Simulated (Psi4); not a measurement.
# A workflow on C5H6 (cyclopentadiene), part 2 of 2

Psi4 1.11. The steps go on from the part before.

### Step 4. Results

The summary covers parts 1 to 2.

| quantity | value |
| --- | --- |
| run 1, PBE0-D4/def2-SVP: total energy at the end | -193.73470 Eh |
| run 1, PBE0-D4/def2-SVP: dipole moment | 0.55 D |
| run 1, PBE0-D4/def2-SVP: HOMO energy | -6.28 eV |
| run 1, PBE0-D4/def2-SVP: LUMO energy | -0.41 eV |
| run 1, PBE0-D4/def2-SVP: HOMO–LUMO gap | 5.87 eV |
| run 1, PBE0-D4/def2-SVP: dispersion energy | -18.16 kJ/mol |
| run 2, PBE0-D4/def2-SVP: lowest harmonic wavenumber | 333 cm⁻¹ |
| run 2, PBE0-D4/def2-SVP: highest harmonic wavenumber | 3261 cm⁻¹ |
| run 2, PBE0-D4/def2-SVP: zero-point energy | 243.8 kJ/mol |
| run 2, PBE0-D4/def2-SVP: ideal-gas entropy at 900 K (symmetry number 2 as used) | 98.9 cal/(mol K) |

The optimisation (run 1, PBE0-D4/def2-SVP) took 4 steps and changed the energy by -0.014 eV. All 27 modes (run 2, PBE0-D4/def2-SVP) are real, so the shape is a minimum at this level. The measured dipole moment is 0.42 D (NIST CCCBDB); the computed value is 0.13 D (31 %) too high.

Time and hardware: of two timed runs behind this (inputs of 11 atoms), the shorter took 62 s of wall time and the longer 15 min, on one thread of AMD EPYC 7R43 (Zen 3). The hosts were shared, so the times are rough.
